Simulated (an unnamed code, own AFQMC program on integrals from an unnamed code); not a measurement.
**AlB (singlet): quantum Monte Carlo beside coupled cluster, cc-pVDZ**

How near does AFQMC come to the top of the ladder for AlB (singlet)?

Program: unnamed code, Gaussian basis, and an in-house AFQMC program on its integrals; all values are calculated. Level of theory: cc-pVDZ, frozen cores. These are calculated values, not measurements.

The runs, in order: Full CI; PBE (unrestricted); CCSD(T) on RHF; Full CI; CCSDT(Q) on RHF; r2SCAN (unrestricted); PBE0 (unrestricted); CCSDTQ on RHF; B3LYP (unrestricted); CCSD(T) on RHF; CCSD(T) on RHF; wB97M-V (unrestricted); PBE (unrestricted); B2PLYP (unrestricted); r2SCAN (unrestricted); PBE0 (unrestricted); B3LYP (unrestricted); wB97M-V (unrestricted); B2PLYP (unrestricted); Phaseless AFQMC, CISD trial on RHF; Phaseless AFQMC, single-determinant trial on RHF; Free-projection AFQMC, CISD trial on RHF; Phaseless AFQMC, single-determinant trial on RHF; Phaseless AFQMC, CISD trial on RHF; UHF; CCSD(T) on UHF; Full CI; CCSDT(Q) on UHF; CCSDTQ on UHF; Phaseless AFQMC, CISD trial on UHF; Phaseless AFQMC, single-determinant trial on UHF; Phaseless AFQMC, single-determinant trial on UHF; Phaseless AFQMC, CISD trial on UHF.

5 further runs of the same task are left out: 5 that didn't finish.

## Step 1: What is computed

The geometry is a PBE0/def2-TZVP stationary point (not a proven minimum) of the parent state, kept for this charge and spin.

2 atoms, charge 0, spin multiplicity 1.

Atoms are counted from 1 here; the program's logs count them from 0.

Bond lengths: B1–Al2 2.023 Å.

## Step 2: Full CI

The input, in.yaml:

```yaml
crystal:
  periodic: [false, false, false]
  atoms:
    - {symbol: B, position_ang: [0.000000, 0.000000, 0.000000]}
    - {symbol: Al, position_ang: [0.000000, 0.000000, 2.023407]}
basis:
  gaussian: {orbitals: cc-pVDZ}
correlation: {method: fci, electrons: outside_noble_gas}
```

Command:

```bash
> dft run in.yaml --threads 1 --pin off --events-out ev --progress --plain --max-ram 16896MiB --backend cuda --devices 0, --max-vram 18GiB
```

Log, cut to the lines that bear on the results:

```text
Functional definition: HF
  name "HF"
  cite "Fock, Z. Phys. 61, 126 (1930) doi:10.1007/BF01340294"
  parent pbe
[...]
576 factors; integrals over basis functions are off by at most 1.9e-7 eV
[...]
mean field -7248.69898221 eV, -266.3847742515 hartree, gradient 1.9e-6 eV, S^2 0.000000; 11 other end points of the search recorded, 0 dependent functions left out; unrestricted orbitals would lower it
[...]
determinant -7248.62232758 eV, -266.3819572459 hartree, with singles and doubles -7252.23574543 eV, -266.5147479027 hartree
determinant -7248.50008856 eV, -266.3774650447 hartree, with singles and doubles -7252.73782093 eV, -266.5331988369 hartree
[...]
determinant -7248.50008856 eV, -266.3774650447 hartree, with singles and doubles -7252.74217095 eV, -266.5333586973 hartree
unrestricted determinant -7250.08800381 eV, -266.4358198539 hartree, S^2 1.2623
6 core orbitals not correlated: weight in the atoms' cores, before any rotation towards them, 1.000 or more for the frozen orbitals, at most 0.000 for the correlated occupied ones
reference -7248.62232758 eV, -266.3819572459 hartree; 3, 3 occupied and 23, 23 virtual orbitals, 576 factors
state -7253.22215099 eV, -266.5509976382 hartree
6 core orbitals not correlated: weight in the atoms' cores, before any rotation towards them, 1.000 or more for the frozen orbitals, at most 0.000 for the correlated occupied ones
state -7253.22488164 eV, -266.5510979880 hartree
Total energy: -7253.22488164 eV, -266.5510979880 hartree
```

It took 6 s on 1 × NVIDIA H100 80GB HBM3 with 1 thread of AMD EPYC 7R13 (Zen 3), shared host; peak host memory 1.5 GiB.

From the report: 1,690,944 determinants, symmetry A1.

## Step 3: PBE (unrestricted)

in.yaml: that of step 2 with these lines changed.

```diff
@@ -7,2 +7,4 @@
   gaussian: {orbitals: cc-pVDZ}
-correlation: {method: fci, electrons: outside_noble_gas}
+magnetization: {spin_polarized: true, initial_magnetization: 0}
+hamiltonian: {xc: {name: PBE}}
+output: {orbitals: {seedname: orbitals}}
```

Command:

```bash
> dft run in.yaml --threads 1 --pin off --events-out ev --progress --plain --max-ram 5632MiB --backend cpu
```

Log, cut to the lines that bear on the results:

```text
Functional definition: PBE
  name "PBE"
  cite "Perdew, Burke & Ernzerhof, Phys. Rev. Lett. 77, 3865 (1996) doi:10.1103/PhysRevLett.77.3865"
  parent pbe
[...]
315 factors; integrals over basis functions are off by at most 8.9e-4 eV
[...]
mean field -7262.91704288 eV, -266.9072783438 hartree, gradient 5.4e-6 eV, S^2 1.006701; 17 other end points of the search recorded, 0 dependent functions left out
reference -7262.91707014 eV, -266.9072793458 hartree; 9, 9 occupied and 23, 23 virtual orbitals, 315 factors
Total energy: -7262.91707014 eV, -266.9072793458 hartree
```

Wall time 3.8 s (1 thread of AMD EPYC 7R13 (Zen 3), shared host); peak memory 1.5 GiB.

From the report: ⟨S²⟩ of the determinant 1.007 (pure singlet: 0.00). The determinant is far from a pure spin state, so its energy mixes those of several spin states (harmless only where they are near-degenerate, as at dissociation).

## Step 4: CCSD(T) on RHF

The input, in.yaml:

```yaml
crystal:
  periodic: [false, false, false]
  atoms:
    - {symbol: B, position_ang: [0.000000, 0.000000, 0.000000]}
    - {symbol: Al, position_ang: [0.000000, 0.000000, 2.023407]}
basis:
  gaussian: {orbitals: cc-pVDZ}
magnetization: {spin_polarized: false}
correlation: {method: ccsd_t, electrons: outside_noble_gas, hamiltonian_folder: ham}
```

Command:

```bash
> dft run in.yaml --threads 1 --pin off --events-out ev --progress --plain --max-ram 16896MiB --backend cuda --devices 0, --max-vram 18GiB
```

Log, cut to the lines that bear on the results:

```text
Functional definition: HF
  name "HF"
  cite "Fock, Z. Phys. 61, 126 (1930) doi:10.1007/BF01340294"
  parent pbe
[...]
315 factors; integrals over basis functions are off by at most 8.9e-4 eV
[...]
mean field -7248.69897103 eV, -266.3847738407 hartree, gradient 1.9e-6 eV, S^2 0.000000; 11 other end points of the search recorded, 0 dependent functions left out; unrestricted orbitals would lower it
[...]
6 core orbitals not correlated: weight in the atoms' cores, before any rotation towards them, 1.000 or more for the frozen orbitals, at most 0.000 for the correlated occupied ones
reference -7248.50007594 eV, -266.3774645810 hartree; 3, 3 occupied and 23, 23 virtual orbitals, 315 factors
second order -3.17328082 eV of doubles, -0.00000000 eV of singles
cycle   1  -4.24207522 eV  change   -7.6e-7 eV  update   2.3e-6
perturbative correction -0.28756924 eV, -0.0105679748 hartree
Total energy: -7253.02972040 eV, -266.5439259446 hartree
```

Run time: 5 s. Hardware: 1 × NVIDIA H100 80GB HBM3 with 1 thread of AMD EPYC 7R13 (Zen 3), shared host; peak host memory 1.5 GiB.

From the report: correlation -4.5296 eV; T1 0.061; largest double amplitude 0.17.

This run also writes the integrals to the folder ham.

## Step 5: Full CI

The input, in.yaml:

```yaml
hamiltonian:
  integrals:
    folder: ../ham
correlation: {method: fci}
```

Same command.

Log:

```text
Functional definition: HF
  name "HF"
  cite "Fock, Z. Phys. 61, 126 (1930) doi:10.1007/BF01340294"
  parent pbe
  exchange = exact_x
  correlation = 0
reference -7248.50007594 eV, -266.3774645810 hartree; 3, 3 occupied and 23, 23 virtual orbitals, 315 factors
state -7253.22486022 eV, -266.5510972007 hartree
Total energy: -7253.22486022 eV, -266.5510972007 hartree
```

It took 3.7 s on 1 × NVIDIA H100 80GB HBM3 with 1 thread of AMD EPYC 7R13 (Zen 3), shared host; peak host memory 1.5 GiB.

From the report: 1,690,944 determinants.

## Step 6: CCSDT(Q) on RHF

The input, in.yaml:

```yaml
crystal:
  periodic: [false, false, false]
  atoms:
    - {symbol: B, position_ang: [0.000000, 0.000000, 0.000000]}
    - {symbol: Al, position_ang: [0.000000, 0.000000, 2.023407]}
basis:
  gaussian: {orbitals: cc-pVDZ}
magnetization: {spin_polarized: false}
correlation: {method: ccsdt_q, electrons: outside_noble_gas}
```

Same command.

Log, cut to the lines that bear on the results:

```text
Functional definition: HF
  name "HF"
  cite "Fock, Z. Phys. 61, 126 (1930) doi:10.1007/BF01340294"
  parent pbe
[...]
576 factors; integrals over basis functions are off by at most 1.9e-7 eV
[...]
mean field -7248.69898221 eV, -266.3847742515 hartree, gradient 1.9e-6 eV, S^2 0.000000; 11 other end points of the search recorded, 0 dependent functions left out; unrestricted orbitals would lower it
[...]
reference -7248.50008856 eV, -266.3774650447 hartree; 3, 3 occupied and 23, 23 virtual orbitals, 576 factors
second order -3.17330515 eV of doubles, -0.00000000 eV of singles
cycle   1  -3.72002880 eV  change   -5.5e-1 eV  update   1.3e-1
[...]
cycle  30  -4.60497413 eV  change   -3.5e-7 eV  update   6.4e-7
perturbative correction -0.07948995 eV, -0.0029212017 hartree
Total energy: -7253.18455263 eV, -266.5496159242 hartree
```

Wall time 6 s (1 × NVIDIA H100 80GB HBM3 with 1 thread of AMD EPYC 7R13 (Zen 3), shared host); peak host memory 1.5 GiB.

From the report: correlation -4.6845 eV; T1 0.068; largest double amplitude 0.43.

## Step 7: r2SCAN (unrestricted)

in.yaml: that of step 6 with these lines changed.

```diff
@@ -7,3 +7,3 @@
   gaussian: {orbitals: cc-pVDZ}
-magnetization: {spin_polarized: false}
-correlation: {method: ccsdt_q, electrons: outside_noble_gas}
+magnetization: {spin_polarized: true, initial_magnetization: 0}
+hamiltonian: {xc: {name: r2SCAN}}
```

Command:

```bash
> dft run in.yaml --threads 1 --pin off --events-out ev --progress --plain --max-ram 5632MiB --backend cpu
```

Log, cut to the lines that bear on the results:

```text
Functional definition: r2SCAN
  name "r2SCAN"
  cite "Furness, Kaplan, Ning, Perdew & Sun, J. Phys. Chem. Lett. 11, 8208 (2020) doi:10.1021/acs.jpclett.0c02405"
  cite "Furness, Kaplan, Ning, Perdew & Sun, J. Phys. Chem. Lett. 11, 9248 (2020) doi:10.1021/acs.jpclett.0c03077"
  parent r2scan
[...]
315 factors; integrals over basis functions are off by at most 8.9e-4 eV
[...]
mean field -7266.43066963 eV, -267.0364017454 hartree, gradient 5.2e-6 eV, S^2 1.188382; 22 other end points of the search recorded, 0 dependent functions left out
reference -7266.43068060 eV, -267.0364021485 hartree; 9, 9 occupied and 23, 23 virtual orbitals, 315 factors
Total energy: -7266.43068060 eV, -267.0364021485 hartree
```

Run time: 12 s. Hardware: 1 thread of AMD EPYC 7R13 (Zen 3), shared host; peak memory 1.5 GiB.

From the report: ⟨S²⟩ of the determinant 1.188 (pure singlet: 0.00). The determinant is far from a pure spin state, so its energy mixes those of several spin states (harmless only where they are near-degenerate, as at dissociation).

## Step 8: PBE0 (unrestricted)

in.yaml: that of step 7 with these lines changed.

```diff
@@ -8,2 +8,3 @@
 magnetization: {spin_polarized: true, initial_magnetization: 0}
-hamiltonian: {xc: {name: r2SCAN}}
+hamiltonian: {xc: {name: PBE0}}
+output: {orbitals: {seedname: orbitals}}
```

Same command.

Log, cut to the lines that bear on the results:

```text
Functional definition: PBE0
  name "PBE0"
  cite "Adamo & Barone, J. Chem. Phys. 110, 6158 (1999) doi:10.1063/1.478522"
  cite "Perdew, Burke & Ernzerhof, Phys. Rev. Lett. 77, 3865 (1996) doi:10.1103/PhysRevLett.77.3865"
  parent pbe
[...]
315 factors; integrals over basis functions are off by at most 8.9e-4 eV
[...]
mean field -7263.47412178 eV, -266.9277506158 hartree, gradient 1.2e-6 eV, S^2 1.007604; 8 other end points of the search recorded, 0 dependent functions left out
reference -7263.47414196 eV, -266.9277513575 hartree; 9, 9 occupied and 23, 23 virtual orbitals, 315 factors
Total energy: -7263.47414196 eV, -266.9277513575 hartree
```

Wall time 2.9 s (1 thread of AMD EPYC 7R13 (Zen 3), shared host); peak memory 1.5 GiB.

From the report: ⟨S²⟩ of the determinant 1.008 (pure singlet: 0.00). The determinant is far from a pure spin state, so its energy mixes those of several spin states (harmless only where they are near-degenerate, as at dissociation).

## Step 9: CCSDTQ on RHF

The input, in.yaml:

```yaml
crystal:
  periodic: [false, false, false]
  atoms:
    - {symbol: B, position_ang: [0.000000, 0.000000, 0.000000]}
    - {symbol: Al, position_ang: [0.000000, 0.000000, 2.023407]}
basis:
  gaussian: {orbitals: cc-pVDZ}
magnetization: {spin_polarized: false}
correlation: {method: ccsdtq, electrons: outside_noble_gas}
```

Command:

```bash
> dft run in.yaml --threads 1 --pin off --events-out ev --progress --plain --max-ram 16896MiB --backend cuda --devices 0, --max-vram 18GiB
```

Log, cut to the lines that bear on the results:

```text
Functional definition: HF
  name "HF"
  cite "Fock, Z. Phys. 61, 126 (1930) doi:10.1007/BF01340294"
  parent pbe
[...]
576 factors; integrals over basis functions are off by at most 1.9e-7 eV
[...]
mean field -7248.69898221 eV, -266.3847742515 hartree, gradient 1.9e-6 eV, S^2 0.000000; 11 other end points of the search recorded, 0 dependent functions left out; unrestricted orbitals would lower it
[...]
reference -7248.50008856 eV, -266.3774650447 hartree; 3, 3 occupied and 23, 23 virtual orbitals, 576 factors
second order -3.17330515 eV of doubles, -0.00000000 eV of singles
cycle   1  -3.72002880 eV  change   -5.5e-1 eV  update   1.3e-1
[...]
cycle  15  -4.71970873 eV  change    8.8e-8 eV  update   1.0e-7
WARN: these amplitudes may be one of several solutions (largest doubles amplitude 0.90, level shift 0.00 eV)
Total energy: -7253.21979729 eV, -266.5509111416 hartree
```

Run time: 7.5 s. Hardware: 1 × NVIDIA H100 80GB HBM3 with 1 thread of AMD EPYC 7R13 (Zen 3), shared host; peak host memory 1.5 GiB.

From the report: correlation -4.7197 eV; T1 0.066; largest double amplitude 0.90. The report flags that the cluster equations may have other roots.

## Step 10: B3LYP (unrestricted)

in.yaml: that of step 9 with these lines changed.

```diff
@@ -7,3 +7,3 @@
   gaussian: {orbitals: cc-pVDZ}
-magnetization: {spin_polarized: false}
-correlation: {method: ccsdtq, electrons: outside_noble_gas}
+magnetization: {spin_polarized: true, initial_magnetization: 0}
+hamiltonian: {xc: {name: B3LYP}}
```

Command:

```bash
> dft run in.yaml --threads 1 --pin off --events-out ev --progress --plain --max-ram 5632MiB --backend cpu
```

Log, cut to the lines that bear on the results:

```text
Functional definition: B3LYP
  name "B3LYP"
  cite "Stephens, Devlin, Chabalowski & Frisch, J. Phys. Chem. 98, 11623 (1994) doi:10.1021/j100096a001"
  cite "Becke, Phys. Rev. A 38, 3098 (1988) doi:10.1103/PhysRevA.38.3098"
  cite "Lee, Yang & Parr, Phys. Rev. B 37, 785 (1988) doi:10.1103/PhysRevB.37.785"
  cite "Vosko, Wilk & Nusair, Can. J. Phys. 58, 1200 (1980) doi:10.1139/p80-159"
[...]
315 factors; integrals over basis functions are off by at most 8.9e-4 eV
[...]
mean field -7268.23796466 eV, -267.1028186124 hartree, gradient 8.1e-6 eV, S^2 1.005355; 11 other end points of the search recorded, 0 dependent functions left out
reference -7268.23813667 eV, -267.1028249337 hartree; 9, 9 occupied and 23, 23 virtual orbitals, 315 factors
Total energy: -7268.23813667 eV, -267.1028249337 hartree
```

Wall time 3.6 s (1 thread of AMD EPYC 7R13 (Zen 3), shared host); peak memory 1.5 GiB.

From the report: ⟨S²⟩ of the determinant 1.005 (pure singlet: 0.00). The determinant is far from a pure spin state, so its energy mixes those of several spin states (harmless only where they are near-degenerate, as at dissociation).

## Step 11: CCSD(T) on RHF

The input, in.yaml:

```yaml
crystal:
  periodic: [false, false, false]
  atoms:
    - {symbol: B, position_ang: [0.000000, 0.000000, 0.000000]}
    - {symbol: Al, position_ang: [0.000000, 0.000000, 2.023407]}
basis:
  gaussian: {orbitals: def2-TZVPP}
magnetization: {spin_polarized: false}
correlation: {method: ccsd_t, electrons: outside_noble_gas}
```

Command:

```bash
> dft run in.yaml --threads 1 --pin off --events-out ev --progress --plain --max-ram 16896MiB --backend cuda --devices 0, --max-vram 18GiB
```

Log, cut to the lines that bear on the results:

```text
Functional definition: HF
  name "HF"
  cite "Fock, Z. Phys. 61, 126 (1930) doi:10.1007/BF01340294"
  parent pbe
[...]
456 factors; integrals over basis functions are off by at most 9.1e-4 eV
[...]
mean field -7248.89720086 eV, -266.3920586528 hartree, gradient 2.4e-6 eV, S^2 0.000000; 14 other end points of the search recorded, 0 dependent functions left out; unrestricted orbitals would lower it
[...]
6 core orbitals not correlated: weight in the atoms' cores, before any rotation towards them, 1.000 or more for the frozen orbitals, at most 0.000 for the correlated occupied ones
reference -7248.67519043 eV, -266.3838999199 hartree; 3, 3 occupied and 64, 64 virtual orbitals, 456 factors
second order -3.68621159 eV of doubles, -0.00000000 eV of singles
cycle   1  -4.63282783 eV  change   -9.7e-7 eV  update   4.8e-6
perturbative correction -0.35438269 eV, -0.0130233236 hartree
Total energy: -7253.66240096 eV, -266.5671765262 hartree
```

It took 5.5 s on 1 × NVIDIA H100 80GB HBM3 with 1 thread of AMD EPYC 7R13 (Zen 3), shared host; peak host memory 1.5 GiB.

From the report: correlation -4.9872 eV; T1 0.059; largest double amplitude 0.16.

(Part 1 of 4 ends here.)
